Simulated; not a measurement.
# H₂S with CO₂: structure and interaction energy, part 2 of 4

Gaussian basis. Earlier steps stand in the parts before.

## Step 6: PBE0-D4/def2-TZVPPD

ab/in.yaml

```yaml
crystal:
  periodic: [false, false, false]
  atoms:
    - {symbol: S, position_ang: [0.441438, -0.554269, -1.543667]}
    - {symbol: H, position_ang: [0.666070, 0.722259, -1.889354]}
    - {symbol: H, position_ang: [-0.853352, -0.482191, -1.886882]}
    - {symbol: O, position_ang: [-0.997200, -0.606317, 1.773402]}
    - {symbol: C, position_ang: [-0.082907, 0.102466, 1.765519]}
    - {symbol: O, position_ang: [0.825951, 0.818051, 1.780983]}
basis:
  gaussian: {orbitals: "def2-TZVPPD.json"}
hamiltonian: {xc: pbe0, dispersion: d4}
output: {orbitals: {seedname: orbitals}}
```

a/in.yaml

```yaml
crystal:
  periodic: [false, false, false]
  atoms:
    - {symbol: S, position_ang: [0.441438, -0.554269, -1.543667]}
    - {symbol: H, position_ang: [0.666070, 0.722259, -1.889354]}
    - {symbol: H, position_ang: [-0.853352, -0.482191, -1.886882]}
basis:
  gaussian:
    orbitals: "def2-TZVPPD.json"
    ghost_atoms:
      - {symbol: O, position_ang: [-0.997200, -0.606317, 1.773402]}
      - {symbol: C, position_ang: [-0.082907, 0.102466, 1.765519]}
      - {symbol: O, position_ang: [0.825951, 0.818051, 1.780983]}
hamiltonian: {xc: pbe0, dispersion: d4}
```

b/in.yaml

```yaml
crystal:
  periodic: [false, false, false]
  atoms:
    - {symbol: O, position_ang: [-0.997200, -0.606317, 1.773402]}
    - {symbol: C, position_ang: [-0.082907, 0.102466, 1.765519]}
    - {symbol: O, position_ang: [0.825951, 0.818051, 1.780983]}
basis:
  gaussian:
    orbitals: "def2-TZVPPD.json"
    ghost_atoms:
      - {symbol: S, position_ang: [0.441438, -0.554269, -1.543667]}
      - {symbol: H, position_ang: [0.666070, 0.722259, -1.889354]}
      - {symbol: H, position_ang: [-0.853352, -0.482191, -1.886882]}
hamiltonian: {xc: pbe0, dispersion: d4}
```

Each run has its own folder and the same command.

On the command line:

```bash
$ dft run in.yaml --threads 4 --pin off --events-out ev --progress --plain --max-ram 9574MiB
```

Output in ab, cut to the lines that bear on the results:

```text
Functional definition: PBE0
  name "PBE0"
  cite "Adamo & Barone, J. Chem. Phys. 110, 6158 (1999) doi:10.1063/1.478522"
  cite "Perdew, Burke & Ernzerhof, Phys. Rev. Lett. 77, 3865 (1996) doi:10.1103/PhysRevLett.77.3865"
  parent pbe
[...]
1016 factors; their error is unknown
[...]
mean field -15993.01522646 eV, -587.7324691172 hartree, gradient 2.5e-5 eV, S^2 0.000000; 0 other end points of the search recorded, 0 dependent functions left out
reference -15993.01527699 eV, -587.7324709741 hartree; 20, 20 occupied and 182, 182 virtual orbitals, 1016 factors
Total energy: -15993.08574318 eV, -587.7350605589 hartree
```

a printed, cut to the lines that bear on the results:

```text
[... 5 set-up lines as earlier in the session ...]
[...]
994 factors; their error is unknown
[...]
mean field -10864.51506239 eV, -399.2635643102 hartree, gradient 5.8e-5 eV, S^2 0.000000; 0 other end points of the search recorded, 0 dependent functions left out
reference -10864.51510232 eV, -399.2635657773 hartree; 9, 9 occupied and 193, 193 virtual orbitals, 994 factors
Total energy: -10864.52727977 eV, -399.2640132906 hartree
```

Output in b, cut to the lines that bear on the results:

```text
[... 5 set-up lines as earlier in the session ...]
[...]
961 factors; their error is unknown
[...]
mean field -5128.45565192 eV, -188.4672690159 hartree, gradient 3.6e-5 eV, S^2 0.000000; 0 other end points of the search recorded, 0 dependent functions left out
reference -5128.45568574 eV, -188.4672702590 hartree; 11, 11 occupied and 191, 191 virtual orbitals, 961 factors
Total energy: -5128.47743703 eV, -188.4680696040 hartree
```

Wall times: 1.6 s (ab), 0.9 s (a), 1.2 s (b) on 4 threads of Intel Xeon Platinum 8488C, shared host.

Interaction energy, ab − a − b: -1.87 kcal/mol.

Fields of ab:

Orbitals, density, ELF and potential are computed afterwards from the orbital file.

Frontier orbitals at PBE0-D4/def2-TZVPPD, with the share of their density that lies nearest to each atom:

```csv
orbital,energy (eV),lies on
HOMO-1,-10.48,"O4, O6 about 47 % each"
HOMO,-7.76,"S1 76 %; H2, H3 about 11 % each"
LUMO,-0.31,"H2, H3 about 24 % each; S1 15 %; O4, O6 about 13 % each"
```

ELF in a plane through or near 5 of the atoms.

Ten even steps from '0' (0.00) to '9' (1.00):
```
0000000000000000000000000000
0000000000000000000000000000
0000000000000000000000000000
0000000000000000012221000000
0000013554100001357765210000
0000037887410002578887420000
0000259999731002688688531000
0001369999753001576577521000
0001258999765201467776310000
0001235666677400353445200000
0001235666677400353245200000
0001258999765201467776310000
0001269999753001576577520000
0000259999731002688788531000
0000037888410002578887420000
0000013554100001356765210000
0000000000000000012221000000
0000000000000000000000000000
0000000000000000000000000000
0000000000000000000000000000
```
The map spans 9.0 Å across and 7.5 Å up, centred on the molecule. Atoms in the plane (x, y in Å): H2 (-1.9, 1.0), H3 (-1.9, -1.0), O4 (1.8, -1.2), C5 (1.8, 0.0), O6 (1.8, 1.2).

log10 of the density (e/Å³) in the same plane.

Ten even steps from ' ' (-4.0) to '@' (0.9):
```
                                                        
                                ............            
              ......        ....::::::--::::....        
        ....::::::::::......::----==========--::....    
    ....::--========----::::--==++++********==----::    
    ..::--==++++++++====----====++**%%%%####++==--::    
  ..::--==++**######**++======++**%%@@@@@@%%**++==--..  
....----==++##%%%%%%##**++====++**%%@@@@@@%%**++==--..  
..::--==++++##%%%%%%##****++++++**##@@@@%%%%**++==--..  
..::--==++**############**++++++**##%%@@%%##**++==::..  
..::--==++**############**++++++**##%%@@%%##**++==::..  
..::--==++++##%%%%%%##****++++++**##@@@@%%%%**++==--..  
....----==++##%%%%%%##**++++==++**%%@@@@@@%%**++==--..  
  ..::--==++**######**++======++**%%@@@@@@%%**++==--..  
    ..::--==++++++++====----====++**%%%%####++==--::    
    ....::--========----::::--==++++********==----::    
        ....::::::::::::....::----==========--::....    
              ......        ....::::::--::::....        
                                ............            
                                                        
```
The map spans 9.0 Å across and 7.5 Å up, centred on the molecule. Atoms in the plane (x, y in Å): H2 (-1.9, 1.0), H3 (-1.9, -1.0), O4 (1.8, -1.2), C5 (1.8, 0.0), O6 (1.8, 1.2).

On the surface of density 0.002 e/bohr³ the electrostatic potential runs from -0.66 V near S1 to 1.46 V near H2.

## Step 7: B3LYP-D4/def2-TZVPPD

ab/in.yaml: that of step 6 with these lines changed.

```diff
@@ -11,3 +11,2 @@
   gaussian: {orbitals: "def2-TZVPPD.json"}
-hamiltonian: {xc: pbe0, dispersion: d4}
-output: {orbitals: {seedname: orbitals}}
+hamiltonian: {xc: {name: B3LYP}, dispersion: d4}
```

a/in.yaml: that of step 6 with these lines changed.

```diff
@@ -13,2 +13,2 @@
       - {symbol: O, position_ang: [0.825951, 0.818051, 1.780983]}
-hamiltonian: {xc: pbe0, dispersion: d4}
+hamiltonian: {xc: {name: B3LYP}, dispersion: d4}
```

b/in.yaml: that of step 6 with these lines changed.

```diff
@@ -13,2 +13,2 @@
       - {symbol: H, position_ang: [-0.853352, -0.482191, -1.886882]}
-hamiltonian: {xc: pbe0, dispersion: d4}
+hamiltonian: {xc: {name: B3LYP}, dispersion: d4}
```

The same command starts each run, in its folder.

On the command line:

```bash
$ dft run in.yaml --threads 4 --pin off --events-out ev --progress --plain --max-ram 9574MiB
```

Output in ab, cut to the lines that bear on the results:

```text
Functional definition: B3LYP
  name "B3LYP"
  cite "Stephens, Devlin, Chabalowski & Frisch, J. Phys. Chem. 98, 11623 (1994) doi:10.1021/j100096a001"
  cite "Becke, Phys. Rev. A 38, 3098 (1988) doi:10.1103/PhysRevA.38.3098"
  cite "Lee, Yang & Parr, Phys. Rev. B 37, 785 (1988) doi:10.1103/PhysRevB.37.785"
  cite "Vosko, Wilk & Nusair, Can. J. Phys. 58, 1200 (1980) doi:10.1139/p80-159"
[...]
1004 factors; their error is unknown
[...]
mean field -16003.00247161 eV, -588.0994936071 hartree, gradient 5.2e-5 eV, S^2 0.000000; 0 other end points of the search recorded, 0 dependent functions left out
reference -16003.00277754 eV, -588.0995048497 hartree; 20, 20 occupied and 182, 182 virtual orbitals, 1004 factors
Total energy: -16003.13176131 eV, -588.1042449157 hartree
```

Output in a, cut to the lines that bear on the results:

```text
[... 6 set-up lines as earlier in the session ...]
[...]
982 factors; their error is unknown
[...]
mean field -10868.99136416 eV, -399.4280653658 hartree, gradient 7.3e-6 eV, S^2 0.000000; 0 other end points of the search recorded, 0 dependent functions left out
reference -10868.99160234 eV, -399.4280741188 hartree; 9, 9 occupied and 193, 193 virtual orbitals, 982 factors
Total energy: -10869.01603318 eV, -399.4289719358 hartree
```

b printed, cut to the lines that bear on the results:

```text
[... 6 set-up lines as earlier in the session ...]
[...]
961 factors; their error is unknown
[...]
mean field -5133.99157278 eV, -188.6707103550 hartree, gradient 3.9e-5 eV, S^2 0.000000; 0 other end points of the search recorded, 0 dependent functions left out
reference -5133.99179416 eV, -188.6707184908 hartree; 11, 11 occupied and 191, 191 virtual orbitals, 961 factors
Total energy: -5134.03518548 eV, -188.6723130925 hartree
```

They took 1.4 s (ab), 1.1 s (a), 1.2 s (b) on 4 threads of Intel Xeon Platinum 8488C, shared host.

Interaction energy, ab − a − b: -1.86 kcal/mol.

## Step 8: wB97X-V/def2-TZVPPD

Each input of step 7 (ab, a, b) changes in the same lines:

```diff
-hamiltonian: {xc: {name: B3LYP}, dispersion: d4}
+hamiltonian: {xc: {name: wB97X-V}}
```

One command serves all of them, each in its own folder.

On the command line:

```bash
$ dft run in.yaml --threads 4 --pin off --events-out ev --progress --plain --max-ram 9574MiB
```

Output in ab, cut to the lines that bear on the results:

```text
Functional definition: wB97X-V
  name "wB97X-V"
  cite "Mardirossian & Head-Gordon, Phys. Chem. Chem. Phys. 16, 9904 (2014) doi:10.1039/C3CP54374A"
  cite "Becke, J. Chem. Phys. 107, 8554 (1997) doi:10.1063/1.475007"
  cite "Vydrov & Van Voorhis, J. Chem. Phys. 133, 244103 (2010) doi:10.1063/1.3521275"
[...]
      + integral(e_c_pw_opposite_spin*poly(b97_u_opposite, cos0, cos1)) + vv10(b, c)
999 factors; their error is unknown
263 factors; integrals over basis functions are off by at most 3.2e-5 eV
[...]
mean field -15998.98219410 eV, -587.9517511336 hartree, gradient 3.7e-5 eV, S^2 0.000000; 0 other end points of the search recorded, 0 dependent functions left out
reference -15998.98219087 eV, -587.9517510150 hartree; 20, 20 occupied and 182, 182 virtual orbitals, 999 factors
Total energy: -15998.98219087 eV, -587.9517510150 hartree
```

Output in a, cut to the lines that bear on the results:

```text
[... 5 set-up lines as earlier in the session ...]
[...]
      + integral(e_c_pw_opposite_spin*poly(b97_u_opposite, cos0, cos1)) + vv10(b, c)
977 factors; their error is unknown
258 factors; integrals over basis functions are off by at most 3.5e-5 eV
[...]
mean field -10866.69457610 eV, -399.3436599617 hartree, gradient 1.6e-5 eV, S^2 0.000000; 0 other end points of the search recorded, 0 dependent functions left out
reference -10866.69457359 eV, -399.3436598692 hartree; 9, 9 occupied and 193, 193 virtual orbitals, 977 factors
Total energy: -10866.69457359 eV, -399.3436598692 hartree
```

Log of b, cut to the lines that bear on the results:

```text
[... 5 set-up lines as earlier in the session ...]
[...]
      + integral(e_c_pw_opposite_spin*poly(b97_u_opposite, cos0, cos1)) + vv10(b, c)
961 factors; their error is unknown
258 factors; integrals over basis functions are off by at most 3.7e-5 eV
[...]
mean field -5132.21186636 eV, -188.6053073506 hartree, gradient 1.1e-5 eV, S^2 0.000000; 0 other end points of the search recorded, 0 dependent functions left out
reference -5132.21186417 eV, -188.6053072701 hartree; 11, 11 occupied and 191, 191 virtual orbitals, 961 factors
Total energy: -5132.21186417 eV, -188.6053072701 hartree
```

They took 3.2 s (ab), 2.5 s (a), 2.6 s (b) on 4 threads of Intel Xeon Platinum 8488C, shared host; peak memory 0.53 GiB.

Interaction energy, ab − a − b: -1.75 kcal/mol.

## Step 9: wB97M-V/def2-TZVPPD

The same edit goes into each in.yaml of step 8 (ab, a, b):

```diff
-hamiltonian: {xc: {name: wB97X-V}}
+hamiltonian: {xc: {name: wB97M-V}}
```

One command serves all of them, each in its own folder.

On the command line:

```bash
$ dft run in.yaml --threads 4 --pin off --events-out ev --progress --plain --max-ram 9574MiB
```

Log of ab, cut to the lines that bear on the results:

```text
Functional definition: wB97M-V
  name "wB97M-V"
  cite "Mardirossian & Head-Gordon, J. Chem. Phys. 144, 214110 (2016) doi:10.1063/1.4952647"
[... 2 set-up lines as earlier in the session ...]
  # Of w^i u^j: cxij and so on, Table III.
[...]
  gx(w, u) = 1 - cx + cx01*u + cx10*w
[...]
      + integral(e_c_pw_mod_opposite_spin*gos(b97_w_opposite, b97_u_opposite)) + vv10(b, c)
978 factors; their error is unknown
263 factors; integrals over basis functions are off by at most 3.2e-5 eV
[...]
mean field -16000.35147355 eV, -588.0020712251 hartree, gradient 4.0e-5 eV, S^2 0.000000; 0 other end points of the search recorded, 0 dependent functions left out
reference -16000.35155866 eV, -588.0020743528 hartree; 20, 20 occupied and 182, 182 virtual orbitals, 978 factors
Total energy: -16000.35155866 eV, -588.0020743528 hartree
```

a printed, cut to the lines that bear on the results:

```text
[... 5 set-up lines as earlier in the session ...]
  # Of w^i u^j: cxij and so on, Table III.
[...]
  gx(w, u) = 1 - cx + cx01*u + cx10*w
[...]
      + integral(e_c_pw_mod_opposite_spin*gos(b97_w_opposite, b97_u_opposite)) + vv10(b, c)
956 factors; their error is unknown
258 factors; integrals over basis functions are off by at most 3.5e-5 eV
[...]
mean field -10867.54695865 eV, -399.3749844423 hartree, gradient 1.4e-5 eV, S^2 0.000000; 0 other end points of the search recorded, 0 dependent functions left out
reference -10867.54702729 eV, -399.3749869650 hartree; 9, 9 occupied and 193, 193 virtual orbitals, 956 factors
Total energy: -10867.54702729 eV, -399.3749869650 hartree
```

Log of b, cut to the lines that bear on the results:

```text
[... 5 set-up lines as earlier in the session ...]
  # Of w^i u^j: cxij and so on, Table III.
[...]
  gx(w, u) = 1 - cx + cx01*u + cx10*w
[...]
      + integral(e_c_pw_mod_opposite_spin*gos(b97_w_opposite, b97_u_opposite)) + vv10(b, c)
961 factors; their error is unknown
258 factors; integrals over basis functions are off by at most 3.7e-5 eV
[...]
mean field -5132.72831588 eV, -188.6242865206 hartree, gradient 1.4e-5 eV, S^2 0.000000; 0 other end points of the search recorded, 0 dependent functions left out
reference -5132.72837250 eV, -188.6242886012 hartree; 11, 11 occupied and 191, 191 virtual orbitals, 961 factors
Total energy: -5132.72837250 eV, -188.6242886012 hartree
```

They took 3.2 s (ab), 2.5 s (a), 2.5 s (b) on 4 threads of Intel Xeon Platinum 8488C, shared host; peak memory 0.54 GiB.

E(ab) − E(a) − E(b) = -1.76 kcal/mol.

## Step 10: B2PLYP/def2-TZVPPD

Each input of step 9 (ab, a, b) changes in the same lines:

```diff
-hamiltonian: {xc: {name: wB97M-V}}
+hamiltonian: {xc: {name: B2PLYP}}
```

The same command starts each run, in its folder.

On the command line:

```bash
$ dft run in.yaml --threads 4 --pin off --events-out ev --progress --plain --max-ram 9574MiB
```

Log of ab, cut to the lines that bear on the results:

```text
Functional definition: B2PLYP
  name "B2PLYP"
  cite "Grimme, J. Chem. Phys. 124, 034108 (2006) doi:10.1063/1.2148954"
[... 2 set-up lines as earlier in the session ...]
[...]
1206 factors; integrals over basis functions are off by at most 9.4e-4 eV
[...]
mean field -15988.50428187 eV, -587.5666949611 hartree, gradient 4.1e-6 eV, S^2 0.000000; 0 other end points of the search recorded, 0 dependent functions left out
8 core orbitals not correlated: weight in the atoms' cores, before any rotation towards them, 1.000 or more for the frozen orbitals, at most 0.000 for the correlated occupied ones
reference -15988.50446912 eV, -587.5667018425 hartree; 12, 12 occupied and 182, 182 virtual orbitals, 1206 factors
second order -26.57205164 eV of doubles, -0.00000000 eV of singles
Total energy: -15995.67892306 eV, -587.8303581619 hartree
```

Output in a, cut to the lines that bear on the results:

```text
[... 5 set-up lines as earlier in the session ...]
[...]
1212 factors; integrals over basis functions are off by at most 1.0e-3 eV
[...]
mean field -10863.13158705 eV, -399.2127225291 hartree, gradient 5.0e-6 eV, S^2 0.000000; 0 other end points of the search recorded, 0 dependent functions left out
5 core orbitals not correlated: weight in the atoms' cores, before any rotation towards them, 1.000 or more for the frozen orbitals, at most 0.000 for the correlated occupied ones
reference -10863.13173300 eV, -399.2127278926 hartree; 4, 4 occupied and 193, 193 virtual orbitals, 1212 factors
second order -6.41747000 eV of doubles, -0.00000000 eV of singles
Total energy: -10864.86444990 eV, -399.2764040642 hartree
```

b printed, cut to the lines that bear on the results:

```text
[... 5 set-up lines as earlier in the session ...]
[...]
1211 factors; integrals over basis functions are off by at most 9.3e-4 eV
[...]
mean field -5125.35364886 eV, -188.3532725062 hartree, gradient 5.0e-6 eV, S^2 0.000000; 0 other end points of the search recorded, 0 dependent functions left out
3 core orbitals not correlated: weight in the atoms' cores, before any rotation towards them, 1.000 or more for the frozen orbitals, at most 0.000 for the correlated occupied ones
reference -5125.35378163 eV, -188.3532773852 hartree; 8, 8 occupied and 191, 191 virtual orbitals, 1211 factors
second order -20.07971568 eV of doubles, -0.00000000 eV of singles
Total energy: -5130.77530486 eV, -188.5525146892 hartree
```

They took 2.6 s (ab), 2.2 s (a), 2.3 s (b) on 4 threads of Intel Xeon Platinum 8488C, shared host.

E(ab) − E(a) − E(b) = -0.90 kcal/mol.

## Step 11: BLYP-D4/def2-TZVPPD

Each input of step 10 (ab, a, b) changes in the same lines:

```diff
-hamiltonian: {xc: {name: B2PLYP}}
+hamiltonian: {xc: {name: BLYP}, dispersion: d4}
```

The same command starts each run, in its folder.

On the command line:

```bash
$ dft run in.yaml --threads 4 --pin off --events-out ev --progress --plain --max-ram 9574MiB
```

ab printed, cut to the lines that bear on the results:

```text
Functional definition: BLYP
  name "BLYP"
[... 2 set-up lines as earlier in the session ...]
[...]
978 factors; their error is unknown
[...]
mean field -16001.81497878 eV, -588.0558540505 hartree, gradient 3.2e-5 eV, S^2 0.000000; 0 other end points of the search recorded, 0 dependent functions left out
reference -16001.81538425 eV, -588.0558689511 hartree; 20, 20 occupied and 182, 182 virtual orbitals, 978 factors
Total energy: -16001.98977238 eV, -588.0622775966 hartree
```

a printed, cut to the lines that bear on the results:

```text
[... 4 set-up lines as earlier in the session ...]
[...]
956 factors; their error is unknown
[...]
mean field -10868.25435025 eV, -399.4009806041 hartree, gradient 2.8e-5 eV, S^2 0.000000; 0 other end points of the search recorded, 0 dependent functions left out
reference -10868.25467204 eV, -399.4009924299 hartree; 9, 9 occupied and 193, 193 virtual orbitals, 956 factors
Total energy: -10868.29035723 eV, -399.4023038362 hartree
```

b printed, cut to the lines that bear on the results:

```text
[... 4 set-up lines as earlier in the session ...]
[...]
961 factors; their error is unknown
[...]
mean field -5133.55964541 eV, -188.6548373170 hartree, gradient 8.4e-6 eV, S^2 0.000000; 0 other end points of the search recorded, 0 dependent functions left out
reference -5133.55994533 eV, -188.6548483388 hartree; 11, 11 occupied and 191, 191 virtual orbitals, 961 factors
Total energy: -5133.62313074 eV, -188.6571703599 hartree
```

Times: 1.1 s (ab), 1 s (a), 1.1 s (b) on 4 threads of Intel Xeon Platinum 8488C, shared host.

E(ab) − E(a) − E(b) = -1.76 kcal/mol.

## Step 12: revPBE-D4/def2-TZVPPD

Each input of step 11 (ab, a, b) changes in the same lines:

```diff
-hamiltonian: {xc: {name: BLYP}, dispersion: d4}
+hamiltonian: {xc: {name: revPBE}, dispersion: d4}
```

Each run has its own folder and the same command.

On the command line:

```bash
$ dft run in.yaml --threads 4 --pin off --events-out ev --progress --plain --max-ram 9574MiB
```

Log of ab, cut to the lines that bear on the results:

```text
Functional definition: revPBE
  name "revPBE"
  cite "Zhang & Yang, Phys. Rev. Lett. 80, 890 (1998) doi:10.1103/PhysRevLett.80.890"
[... 1 set-up line as earlier in the session ...]
[...]
978 factors; their error is unknown
[...]
mean field -15999.16982173 eV, -587.9586463218 hartree, gradient 6.5e-5 eV, S^2 0.000000; 0 other end points of the search recorded, 0 dependent functions left out
reference -15999.16990733 eV, -587.9586494673 hartree; 20, 20 occupied and 182, 182 virtual orbitals, 978 factors
Total energy: -15999.41435455 eV, -587.9676327371 hartree
```

Log of a, cut to the lines that bear on the results:

```text
[... 4 set-up lines as earlier in the session ...]
[...]
956 factors; their error is unknown
[...]
mean field -10866.46224327 eV, -399.3351218874 hartree, gradient 3.1e-5 eV, S^2 0.000000; 0 other end points of the search recorded, 0 dependent functions left out
reference -10866.46231301 eV, -399.3351244503 hartree; 9, 9 occupied and 193, 193 virtual orbitals, 956 factors
Total energy: -10866.52257680 eV, -399.3373391039 hartree
```

b printed, cut to the lines that bear on the results:

```text
[... 4 set-up lines as earlier in the session ...]
[...]
961 factors; their error is unknown
[...]
mean field -5132.71188580 eV, -188.6236827262 hartree, gradient 4.6e-5 eV, S^2 0.000000; 0 other end points of the search recorded, 0 dependent functions left out
reference -5132.71194397 eV, -188.6236848639 hartree; 11, 11 occupied and 191, 191 virtual orbitals, 961 factors
Total energy: -5132.81686035 eV, -188.6275404695 hartree
```

They took 1.1 s (ab), 0.75 s (a), 0.95 s (b) on 4 threads of Intel Xeon Platinum 8488C, shared host.

E(ab) − E(a) − E(b) = -1.73 kcal/mol.

(Part 2 of 4 ends here.)
